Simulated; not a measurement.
In r²SCAN (plane waves, PAW), CuCl in the zinc blende structure (F-43m) relaxes to a = 5.357 Å. Cu has 4 nearest neighbours from 2.32 Å (tetrahedral); Cl has 4 nearest neighbours from 2.32 Å (tetrahedral). Its formation energy from the elements is -0.50 eV/atom, with no fitted shifts.

The Kohn–Sham gap is 0.97 eV (direct). The valence maximum lies at Γ and the conduction minimum at Γ. The screened hybrid HSE06 puts the gap at 2.41 eV. The electron mass is 0.27 mₑ (isotropic).

An equation-of-state fit gives a bulk modulus of 56.8 GPa. The relaxed-ion elastic constants in GPa are C11 = 64.0, C12 = 53.3, C44 = 13.3. The elastic constants imply a Debye temperature near 185 K. Perturbation theory gives ε∞ = 4.50. Letting the ions move raises it to ε0 = 6.95. Born charges are Cu +1.03, Cl -1.03 e. The phonon dispersion is stable (no imaginary branch). Without the LO–TO term the highest mode at Γ lies at 156 cm⁻¹. Bader charges are Cu +0.65, Cl -0.65 e.

Measured, for comparison: gap (eV) 3.39 [0 K or low temperature; 2 K; as given in arXiv:1206.3780] against 0.97; HSE06 2.41; a (Å) 5.409 [0 K or low temperature; extrapolated to low temperature; as given in arXiv:1206.3780] against 5.357; B₀ (GPa) 38.1 [temperature not stated; as given in Abhijith M. Gopakumar, M. K. Gupta, R. Mittal et al., Physical Chemistry Chemical Physics (2017), arXiv:1612.07068] against 56.8. The calculation is for a static lattice.

The r²SCAN relaxation kept the symmetry of its start. The run is not spin-polarised. The references are the lowest solids computed at this level, not always the standard phases (solids in place of the gases).

Potentials: the later of the program's two PAW sets.
